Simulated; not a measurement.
# AlH+ (doublet): PBE, revPBE, r2SCAN over a scan of the distance Al1–H2, cc-pVQZ, part 2 of 3

Gaussian basis; cc-pVQZ, all electrons in the functionals. The steps go on from the part before.

**14. revPBE, 1.424 Å**

in.yaml

```yaml
crystal:
  periodic: [false, false, false]
  atoms:
    - {symbol: Al, position_ang: [0.000000, 0.000000, 0.000000]}
    - {symbol: H, position_ang: [0.000000, 0.000000, 1.424000]}
basis:
  gaussian: {orbitals: cc-pVQZ}
total_charge: 1
magnetization: {spin_polarized: true, initial_magnetization: 1}
hamiltonian: {xc: {name: revPBE}}
```

Run with:

```
> dft run in.yaml --threads 1 --pin off --events-out ev --progress --plain --max-ram 2393MiB
```

The log of the run, shortened:

```text
Functional definition: revPBE
  name "revPBE"
  cite "Zhang & Yang, Phys. Rev. Lett. 80, 890 (1998) doi:10.1103/PhysRevLett.80.890"
  cite "Perdew, Burke & Ernzerhof, Phys. Rev. Lett. 77, 3865 (1996) doi:10.1103/PhysRevLett.77.3865"
[...]
355 factors; their error is unknown
[...]
a density is far from that of the atoms, so the factors are made again for it
528 factors; integrals over basis functions are off by at most 1.1e-3 eV
[...]
mean field -6602.17262603 eV, -242.6253688933 hartree, gradient 8.2e-6 eV, S^2 0.752923; 0 other end points of the search recorded, 0 dependent functions left out
reference -6602.17267322 eV, -242.6253706274 hartree; 7, 6 occupied and 82, 83 virtual orbitals, 528 factors
Total energy: -6602.17267322 eV, -242.6253706274 hartree
```

Run time: 1.5 s. Hardware: 1 thread of Arm Neoverse V2, shared host.

From the report: ⟨S²⟩ of the determinant 0.753 (pure doublet: 0.75).

**15. revPBE, 1.619 Å**

Changes to in.yaml since step 14:

```diff
@@ -4,3 +4,3 @@
     - {symbol: Al, position_ang: [0.000000, 0.000000, 0.000000]}
-    - {symbol: H, position_ang: [0.000000, 0.000000, 1.424000]}
+    - {symbol: H, position_ang: [0.000000, 0.000000, 1.619000]}
 basis:
```

Same command.

The log of the run, shortened:

```text
Functional definition: revPBE
  name "revPBE"
  cite "Zhang & Yang, Phys. Rev. Lett. 80, 890 (1998) doi:10.1103/PhysRevLett.80.890"
  cite "Perdew, Burke & Ernzerhof, Phys. Rev. Lett. 77, 3865 (1996) doi:10.1103/PhysRevLett.77.3865"
[...]
355 factors; their error is unknown
[...]
a density is far from that of the atoms, so the factors are made again for it
524 factors; integrals over basis functions are off by at most 1.2e-3 eV
[...]
mean field -6602.45928961 eV, -242.6359035857 hartree, gradient 1.3e-5 eV, S^2 0.755838; 0 other end points of the search recorded, 0 dependent functions left out
reference -6602.45933654 eV, -242.6359053103 hartree; 7, 6 occupied and 82, 83 virtual orbitals, 524 factors
Total energy: -6602.45933654 eV, -242.6359053103 hartree
```

It took 1.5 s on 1 thread of Arm Neoverse V2, shared host.

From the report: ⟨S²⟩ of the determinant 0.756 (pure doublet: 0.75).

**16. revPBE, 1.757 Å**

Changes to in.yaml since step 15:

```diff
@@ -4,3 +4,3 @@
     - {symbol: Al, position_ang: [0.000000, 0.000000, 0.000000]}
-    - {symbol: H, position_ang: [0.000000, 0.000000, 1.619000]}
+    - {symbol: H, position_ang: [0.000000, 0.000000, 1.757000]}
 basis:
```

The command is unchanged.

The log of the run, shortened:

```text
Functional definition: revPBE
  name "revPBE"
  cite "Zhang & Yang, Phys. Rev. Lett. 80, 890 (1998) doi:10.1103/PhysRevLett.80.890"
  cite "Perdew, Burke & Ernzerhof, Phys. Rev. Lett. 77, 3865 (1996) doi:10.1103/PhysRevLett.77.3865"
[...]
355 factors; their error is unknown
[...]
a density is far from that of the atoms, so the factors are made again for it
522 factors; integrals over basis functions are off by at most 1.3e-3 eV
[...]
mean field -6602.39968457 eV, -242.6337131408 hartree, gradient 1.9e-5 eV, S^2 0.759418; 0 other end points of the search recorded, 0 dependent functions left out
reference -6602.39973133 eV, -242.6337148592 hartree; 7, 6 occupied and 82, 83 virtual orbitals, 522 factors
Total energy: -6602.39973133 eV, -242.6337148592 hartree
```

Run time: 1.5 s. Hardware: 1 thread of Arm Neoverse V2, shared host.

From the report: ⟨S²⟩ of the determinant 0.759 (pure doublet: 0.75).

From 1.619 Å: +1.4 kcal/mol.

**17. revPBE, 1.970 Å**

Changes to in.yaml since step 16:

```diff
@@ -4,3 +4,3 @@
     - {symbol: Al, position_ang: [0.000000, 0.000000, 0.000000]}
-    - {symbol: H, position_ang: [0.000000, 0.000000, 1.757000]}
+    - {symbol: H, position_ang: [0.000000, 0.000000, 1.970000]}
 basis:
```

Launched as before.

The log of the run, shortened:

```text
Functional definition: revPBE
  name "revPBE"
  cite "Zhang & Yang, Phys. Rev. Lett. 80, 890 (1998) doi:10.1103/PhysRevLett.80.890"
  cite "Perdew, Burke & Ernzerhof, Phys. Rev. Lett. 77, 3865 (1996) doi:10.1103/PhysRevLett.77.3865"
[...]
355 factors; their error is unknown
[...]
a density is far from that of the atoms, so the factors are made again for it
519 factors; integrals over basis functions are off by at most 1.2e-3 eV
[...]
mean field -6602.16351237 eV, -242.6250339723 hartree, gradient 1.4e-5 eV, S^2 0.766660; 0 other end points of the search recorded, 0 dependent functions left out
reference -6602.16355894 eV, -242.6250356840 hartree; 7, 6 occupied and 82, 83 virtual orbitals, 519 factors
Total energy: -6602.16355894 eV, -242.6250356840 hartree
```

It took 1.5 s on 1 thread of Arm Neoverse V2, shared host.

From the report: ⟨S²⟩ of the determinant 0.767 (pure doublet: 0.75).

From 1.619 Å: +6.8 kcal/mol.

**18. revPBE, 2.253 Å**

Changes to in.yaml since step 17:

```diff
@@ -4,3 +4,3 @@
     - {symbol: Al, position_ang: [0.000000, 0.000000, 0.000000]}
-    - {symbol: H, position_ang: [0.000000, 0.000000, 1.970000]}
+    - {symbol: H, position_ang: [0.000000, 0.000000, 2.253000]}
 basis:
```

Same command.

The log of the run, shortened:

```text
Functional definition: revPBE
  name "revPBE"
  cite "Zhang & Yang, Phys. Rev. Lett. 80, 890 (1998) doi:10.1103/PhysRevLett.80.890"
  cite "Perdew, Burke & Ernzerhof, Phys. Rev. Lett. 77, 3865 (1996) doi:10.1103/PhysRevLett.77.3865"
[...]
355 factors; their error is unknown
[...]
a density is far from that of the atoms, so the factors are made again for it
521 factors; integrals over basis functions are off by at most 1.1e-3 eV
mean field -6601.87642836 eV, -242.6144838297 hartree, gradient 8.7e-6 eV, S^2 0.769342; 0 other end points of the search recorded, 0 dependent functions left out
reference -6601.87647501 eV, -242.6144855439 hartree; 7, 6 occupied and 82, 83 virtual orbitals, 521 factors
Total energy: -6601.87647501 eV, -242.6144855439 hartree
```

Run time: 1.6 s. Hardware: 1 thread of Arm Neoverse V2, shared host.

From the report: ⟨S²⟩ of the determinant 0.769 (pure doublet: 0.75).

From 1.619 Å: +13.4 kcal/mol.

**19. revPBE, 2.623 Å**

Changes to in.yaml since step 18:

```diff
@@ -4,3 +4,3 @@
     - {symbol: Al, position_ang: [0.000000, 0.000000, 0.000000]}
-    - {symbol: H, position_ang: [0.000000, 0.000000, 2.253000]}
+    - {symbol: H, position_ang: [0.000000, 0.000000, 2.623000]}
 basis:
```

The command is unchanged.

The log of the run, shortened:

```text
Functional definition: revPBE
  name "revPBE"
  cite "Zhang & Yang, Phys. Rev. Lett. 80, 890 (1998) doi:10.1103/PhysRevLett.80.890"
  cite "Perdew, Burke & Ernzerhof, Phys. Rev. Lett. 77, 3865 (1996) doi:10.1103/PhysRevLett.77.3865"
[...]
355 factors; their error is unknown
[...]
a density is far from that of the atoms, so the factors are made again for it
518 factors; integrals over basis functions are off by at most 7.4e-4 eV
mean field -6601.70011886 eV, -242.6080045750 hartree, gradient 1.8e-5 eV, S^2 0.758008; 0 other end points of the search recorded, 0 dependent functions left out
reference -6601.70016641 eV, -242.6080063226 hartree; 7, 6 occupied and 82, 83 virtual orbitals, 518 factors
Total energy: -6601.70016641 eV, -242.6080063226 hartree
```

Wall time 1.5 s (1 thread of Arm Neoverse V2, shared host).

From the report: ⟨S²⟩ of the determinant 0.758 (pure doublet: 0.75).

From 1.619 Å: +17.5 kcal/mol.

**20. revPBE, 3.063 Å**

Changes to in.yaml since step 19:

```diff
@@ -4,3 +4,3 @@
     - {symbol: Al, position_ang: [0.000000, 0.000000, 0.000000]}
-    - {symbol: H, position_ang: [0.000000, 0.000000, 2.623000]}
+    - {symbol: H, position_ang: [0.000000, 0.000000, 3.063000]}
 basis:
```

Same command.

The log of the run, shortened:

```text
Functional definition: revPBE
  name "revPBE"
  cite "Zhang & Yang, Phys. Rev. Lett. 80, 890 (1998) doi:10.1103/PhysRevLett.80.890"
  cite "Perdew, Burke & Ernzerhof, Phys. Rev. Lett. 77, 3865 (1996) doi:10.1103/PhysRevLett.77.3865"
[...]
355 factors; their error is unknown
[...]
a density is far from that of the atoms, so the factors are made again for it
513 factors; integrals over basis functions are off by at most 8.2e-4 eV
[...]
mean field -6601.61519898 eV, -242.6048838271 hartree, gradient 1.2e-5 eV, S^2 0.751455; 0 other end points of the search recorded, 0 dependent functions left out
reference -6601.61524871 eV, -242.6048856547 hartree; 7, 6 occupied and 82, 83 virtual orbitals, 513 factors
Total energy: -6601.61524871 eV, -242.6048856547 hartree
```

It took 1.4 s on 1 thread of Arm Neoverse V2, shared host.

From the report: ⟨S²⟩ of the determinant 0.751 (pure doublet: 0.75).

From 1.619 Å: +19.5 kcal/mol.

**21. revPBE, 3.493 Å**

Changes to in.yaml since step 20:

```diff
@@ -4,3 +4,3 @@
     - {symbol: Al, position_ang: [0.000000, 0.000000, 0.000000]}
-    - {symbol: H, position_ang: [0.000000, 0.000000, 3.063000]}
+    - {symbol: H, position_ang: [0.000000, 0.000000, 3.493000]}
 basis:
```

Launched as before.

The log of the run, shortened:

```text
Functional definition: revPBE
  name "revPBE"
  cite "Zhang & Yang, Phys. Rev. Lett. 80, 890 (1998) doi:10.1103/PhysRevLett.80.890"
  cite "Perdew, Burke & Ernzerhof, Phys. Rev. Lett. 77, 3865 (1996) doi:10.1103/PhysRevLett.77.3865"
[...]
355 factors; their error is unknown
[...]
a density is far from that of the atoms, so the factors are made again for it
513 factors; integrals over basis functions are off by at most 9.9e-4 eV
[...]
mean field -6601.56765307 eV, -242.6031365471 hartree, gradient 1.0e-5 eV, S^2 0.750231; 0 other end points of the search recorded, 0 dependent functions left out
reference -6601.56770570 eV, -242.6031384813 hartree; 7, 6 occupied and 82, 83 virtual orbitals, 513 factors
Total energy: -6601.56770570 eV, -242.6031384813 hartree
```

It took 1.6 s on 1 thread of Arm Neoverse V2, shared host.

From the report: ⟨S²⟩ of the determinant 0.750 (pure doublet: 0.75).

From 1.619 Å: +20.6 kcal/mol.

**22. revPBE, 4.348 Å**

Changes to in.yaml since step 21:

```diff
@@ -4,3 +4,3 @@
     - {symbol: Al, position_ang: [0.000000, 0.000000, 0.000000]}
-    - {symbol: H, position_ang: [0.000000, 0.000000, 3.493000]}
+    - {symbol: H, position_ang: [0.000000, 0.000000, 4.348000]}
 basis:
```

Same command.

The log of the run, shortened:

```text
Functional definition: revPBE
  name "revPBE"
  cite "Zhang & Yang, Phys. Rev. Lett. 80, 890 (1998) doi:10.1103/PhysRevLett.80.890"
  cite "Perdew, Burke & Ernzerhof, Phys. Rev. Lett. 77, 3865 (1996) doi:10.1103/PhysRevLett.77.3865"
[...]
355 factors; their error is unknown
[...]
a density is far from that of the atoms, so the factors are made again for it
513 factors; integrals over basis functions are off by at most 6.7e-4 eV
[...]
mean field -6601.52373334 eV, -242.6015225268 hartree, gradient 1.5e-5 eV, S^2 0.750006; 0 other end points of the search recorded, 0 dependent functions left out
reference -6601.52379108 eV, -242.6015246487 hartree; 7, 6 occupied and 82, 83 virtual orbitals, 513 factors
Total energy: -6601.52379108 eV, -242.6015246487 hartree
```

Run time: 1.5 s. Hardware: 1 thread of Arm Neoverse V2, shared host.

From the report: ⟨S²⟩ of the determinant 0.750 (pure doublet: 0.75).

From 1.619 Å: +21.6 kcal/mol.

**23. revPBE, 5.588 Å**

Changes to in.yaml since step 22:

```diff
@@ -4,3 +4,3 @@
     - {symbol: Al, position_ang: [0.000000, 0.000000, 0.000000]}
-    - {symbol: H, position_ang: [0.000000, 0.000000, 4.348000]}
+    - {symbol: H, position_ang: [0.000000, 0.000000, 5.588000]}
 basis:
```

Launched as before.

The log of the run, shortened:

```text
Functional definition: revPBE
  name "revPBE"
  cite "Zhang & Yang, Phys. Rev. Lett. 80, 890 (1998) doi:10.1103/PhysRevLett.80.890"
  cite "Perdew, Burke & Ernzerhof, Phys. Rev. Lett. 77, 3865 (1996) doi:10.1103/PhysRevLett.77.3865"
[...]
355 factors; their error is unknown
[...]
a density is far from that of the atoms, so the factors are made again for it
513 factors; integrals over basis functions are off by at most 1.1e-3 eV
mean field -6601.50409403 eV, -242.6008007954 hartree, gradient 8.3e-6 eV, S^2 0.750000; 0 other end points of the search recorded, 0 dependent functions left out
reference -6601.50415633 eV, -242.6008030848 hartree; 7, 6 occupied and 82, 83 virtual orbitals, 513 factors
Total energy: -6601.50415633 eV, -242.6008030848 hartree
```

Run time: 1.4 s. Hardware: 1 thread of Arm Neoverse V2, shared host.

From the report: ⟨S²⟩ of the determinant 0.750 (pure doublet: 0.75).

From 1.619 Å: +22.0 kcal/mol.

**24. r2SCAN, 1.279 Å**

in.yaml

```yaml
crystal:
  periodic: [false, false, false]
  atoms:
    - {symbol: Al, position_ang: [0.000000, 0.000000, 0.000000]}
    - {symbol: H, position_ang: [0.000000, 0.000000, 1.279000]}
basis:
  gaussian: {orbitals: cc-pVQZ}
total_charge: 1
magnetization: {spin_polarized: true, initial_magnetization: 1}
hamiltonian: {xc: {name: r2SCAN}}
output: {forces: true}
```

The command is unchanged.

The log of the run, shortened:

```text
Functional definition: r2SCAN
  name "r2SCAN"
  cite "Furness, Kaplan, Ning, Perdew & Sun, J. Phys. Chem. Lett. 11, 8208 (2020) doi:10.1021/acs.jpclett.0c02405"
  cite "Furness, Kaplan, Ning, Perdew & Sun, J. Phys. Chem. Lett. 11, 9248 (2020) doi:10.1021/acs.jpclett.0c03077"
  parent r2scan
[...]
355 factors; their error is unknown
[...]
mean field -6601.92069488 eV, -242.6161105941 hartree, gradient 6.5e-5 eV, S^2 0.754280; 0 other end points of the search recorded, 0 dependent functions left out
[...]
reference -6601.92070858 eV, -242.6161110976 hartree; 7, 6 occupied and 82, 83 virtual orbitals, 355 factors
Total energy: -6601.92070858 eV, -242.6161110976 hartree
Atom 0 at     0.000000     0.000000     0.000000 Å, force    -0.000000    -0.000000    -7.846328 eV/Å
Atom 1 at     0.000000     0.000000     1.279000 Å, force     0.000000     0.000000     7.846328 eV/Å
Dipole moment:    -0.000000     0.000000    -0.143970 e Å
```

Run time: 1.9 s. Hardware: 1 thread of Arm Neoverse V2, shared host.

From the report: ⟨S²⟩ of the determinant 0.754 (pure doublet: 0.75).

**25. r2SCAN, 1.424 Å**

Changes to in.yaml since step 24:

```diff
@@ -4,3 +4,3 @@
     - {symbol: Al, position_ang: [0.000000, 0.000000, 0.000000]}
-    - {symbol: H, position_ang: [0.000000, 0.000000, 1.279000]}
+    - {symbol: H, position_ang: [0.000000, 0.000000, 1.424000]}
 basis:
```

Same command.

The log of the run, shortened:

```text
Functional definition: r2SCAN
  name "r2SCAN"
  cite "Furness, Kaplan, Ning, Perdew & Sun, J. Phys. Chem. Lett. 11, 8208 (2020) doi:10.1021/acs.jpclett.0c02405"
  cite "Furness, Kaplan, Ning, Perdew & Sun, J. Phys. Chem. Lett. 11, 9248 (2020) doi:10.1021/acs.jpclett.0c03077"
  parent r2scan
[...]
355 factors; their error is unknown
[...]
mean field -6602.68094001 eV, -242.6440490875 hartree, gradient 2.7e-5 eV, S^2 0.756543; 0 other end points of the search recorded, 0 dependent functions left out
[...]
reference -6602.68095372 eV, -242.6440495913 hartree; 7, 6 occupied and 82, 83 virtual orbitals, 355 factors
Total energy: -6602.68095372 eV, -242.6440495913 hartree
Atom 0 at     0.000000     0.000000     0.000000 Å, force    -0.000000     0.000000    -3.095222 eV/Å
Atom 1 at     0.000000     0.000000     1.424000 Å, force     0.000000    -0.000000     3.095222 eV/Å
Dipole moment:    -0.000000    -0.000000    -0.149412 e Å
```

It took 1.9 s on 1 thread of Arm Neoverse V2, shared host.

From the report: ⟨S²⟩ of the determinant 0.757 (pure doublet: 0.75).

(Continued in part 3 of 3.)
